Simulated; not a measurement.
Species: CH3O, charge 0, doublet. CH3O (SMILES C[O], doublet).
B3LYP-D3(BJ)/def2-TZVP minimum from the program:
```
C
O 1 1.3624
H 1 1.0992 2 113.34
H 1 1.0992 3 111.54 2 129.37
H 1 1.1083 3 106.28 4 115.42
```
Charge 0, spin multiplicity 2.

Total energies in hartree. Open shells are spin-unrestricted; no spin-orbit coupling. Cores are frozen in correlated methods. No relativity. For partners of very few electrons the exact lower level stands in for a higher one.

| species | HF/aug-cc-pVTZ | CCSD(T)/aug-cc-pVTZ | HF/aug-cc-pVQZ | CCSD(T)/aug-cc-pVQZ | CCSD(T)/aug-cc-pVDZ | CCSDT(Q)/aug-cc-pVDZ |
|---|---|---|---|---|---|---|
| 1: CH3O (SMILES [O]C, doublet) | -114.46792 | -114.88495 | -114.47512 | -114.91387 | -114.78440 | -114.78573 |
| 2: C (triplet) | -37.69181 | -37.78183 | -37.69335 | -37.78687 | -37.76487 | -37.76529 |
| 3: O (triplet) | -74.81298 | -74.97895 | -74.81763 | -74.99527 | -74.92565 | -74.92599 |
| 4: H (doublet) | -0.49982 | -0.49982 | -0.49995 | -0.49995 | -0.49933 | -0.49933 |

Task: Work out the enthalpy of formation at 298 K (by atomisation, with harmonic B3LYP-D3(BJ) thermal terms and the atoms' measured values of the G2/97 table; no spin-orbit terms) in kcal/mol: take Hartree-Fock from aug-cc-pVQZ, extrapolate the CCSD(T) correlation energy as X^-3 (X = 3, 4), and add CCSDT(Q) - CCSD(T) in aug-cc-pVDZ. The further terms named in the bracket sum to +0.64491 hartree. 1 hartree = 627.51 kcal/mol.

Result: 
Species 1: correlation (64·(-0.43875) - 27·(-0.41703))/37 = -0.45460; step -0.00133; E1 = -114.47512 + (-0.45460) + (-0.00133) = -114.93105
Species 2: correlation (64·(-0.09352) - 27·(-0.09002))/37 = -0.09607; step -0.00042; E2 = -37.69335 + (-0.09607) + (-0.00042) = -37.78984
Species 3: correlation (64·(-0.17764) - 27·(-0.16597))/37 = -0.18616; step -0.00034; E3 = -74.81763 + (-0.18616) + (-0.00034) = -75.00413
Species 4: correlation (64·(0.00000) - 27·(0.00000))/37 = 0.00000; step +0.00000; E4 = -0.49995 + (0.00000) + (+0.00000) = -0.49995
+1·E1 -1·E2 -1·E3 -3·E4 +0.64491 = 0.00768 hartree = 4.8 kcal/mol. Measured: 4.1 kcal/mol, 17.2 kJ/mol (G2/97 table in ASE (Curtiss et al.)); atomic spin-orbit terms, which the calculations lack, would raise the computed values. The composite differs from it by +0.7 kcal/mol; core, relativistic and spin-orbit terms are not in it.
